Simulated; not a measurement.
# Computed properties of AlCo

AlCo:
```xyz
2
Lattice="2.8520 0.0000 0.0000 0.0000 2.8520 0.0000 0.0000 0.0000 2.8520" Properties=species:S:1:pos:R:3 pbc="T T T"
Al     0.0000     0.0000     0.0000
Co     1.4260     1.4260     1.4260
```

Space group Pm-3m (No. 221), CsCl type; conventional cell a = 2.852 Å, b = 2.852 Å, c = 2.852 Å, α = 90.00°, β = 90.00°, γ = 90.00°.

Method: the unnamed program at the PBE level (PAW). Geometry: relaxed at this level of theory. Other levels are named where they apply.

**Cell and energy**

```yaml
volume_per_atom: 11.60 Å³
density: 6.15 g/cm³
Formation energy from the elements (no fitted shifts): -0.59 eV/atom
```

**Electronic structure**

```yaml
electronic_character: metallic (no gap)
Density of states at the Fermi level: 0.33 states/eV per atom (mean over ±0.08 eV)
```

**Mechanics**

```yaml
Bulk modulus (Birch–Murnaghan fit): 179 GPa
Pressure derivative B′: 4.3
Elastic constants (relaxed ions, GPa): C11 = 281, C12 = 128, C44 = 141
mechanical_stability: stable (all eigenvalues of C positive)
hill_bulk_and_shear_moduli: 179 and 110 GPa
Young's modulus: 275 GPa
Poisson's ratio: 0.24
debye_temperature_from_the_elastic_constants: 618 K
```

**Phonons**

```yaml
highest_zone_centre_frequency: 326 cm⁻¹
zone_centre_stability: no imaginary mode at Γ
dynamical_stability_on_the_path: stable (no imaginary branch)
zero_point_energy: 49.7 meV/atom
Vibrational entropy at 300 K: 21.8 J/(K·mol of atoms)
```

**Charges**

```yaml
bader_charges: Al +1.84, Co -1.84 e
```

Measured values beside these (the calculation is for a static lattice, so differences also hold thermal and zero-point effects unless the basis says static lattice):

```tsv
quantity	measured	PBE	basis and source
a (Å)	2.861	2.852	room temperature; as given in arXiv:1910.09660
B₀ (GPa)	162	179	room temperature; as given in arXiv:1910.09660
ΔH_f (eV/atom)	-0.54	-0.59	room temperature; 298 K; as given in Amanda Wang, Ryan Kingsbury, Matthew McDermott et al., Scientific Reports (2021), doi:10.1038/s41598-021-94550-5
```

The cell was relaxed with PBE under the symmetry of its start. No spin polarisation was allowed. As this level gives no gap, shear constants depend on the k-mesh and smearing (Fermi–Dirac, 0.1 eV here). As this level gives no gap, phonon frequencies hold no LO–TO term and depend on the k-mesh and smearing (Fermi–Dirac, 0.1 eV here). The references are the lowest solids computed at this level, not always the standard phases.

Potentials: the later of the program's two PAW sets.
